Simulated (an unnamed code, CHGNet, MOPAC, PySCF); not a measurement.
## Zinc-blende InP, lattice constant a

Reference value: 5.858 Å (measured, static lattice: zero-point anharmonic expansion removed; as tabulated in Mejia-Rodriguez and Trickey (2018), arXiv:1807.09216).

| level (code) | value (Å) | error (%) |
|---|---|---|
| PM6 semi-empirical Hartree-Fock (MOPAC) | 5.599 | -4.42 |
| CHGNet 0.3.0 | 5.958 | +1.71 |
| PBE (unnamed code) | 5.959 | +1.72 |
| PBE-D3(BJ) (unnamed code) | 5.894 | +0.61 |
| MP2 (PySCF) | 5.966 ± 0.02 | +1.84 |

Of the ranked levels PBE-D3(BJ) (+0.61 %) comes nearest. Among them PM6 semi-empirical Hartree-Fock (MOPAC) (-4.42 %) misses by most. Within 2 %: CHGNet 0.3.0, PBE, PBE-D3(BJ), MP2.

A ± on a computed value is a rough bar: the spread of its extrapolation, a floor set from checks against published values, or a statistical error. PM6 semi-empirical Hartree-Fock (MOPAC): the method was fitted mainly to molecules. PM6 semi-empirical Hartree-Fock (MOPAC): the run uses a supercell at the zone centre in place of a k mesh. MP2 (PySCF): the In 4d shell is left out of the correlation, and the bar doesn't cover what this or the pseudopotentials change, so the miss isn't MP2's alone. Cutoffs and k meshes differ between the levels. The unnamed code's density-functional and Hartree–Fock values are scalar-relativistic unless marked +SOC, with PAW data made under PBE.

Machine-learned potentials (CHGNet 0.3.0) are trained on DFT data: a solid inside that data is no test of them.

Differences are worked out from the printed values.

The unnamed code is a quantum-chemistry and plane-wave program.
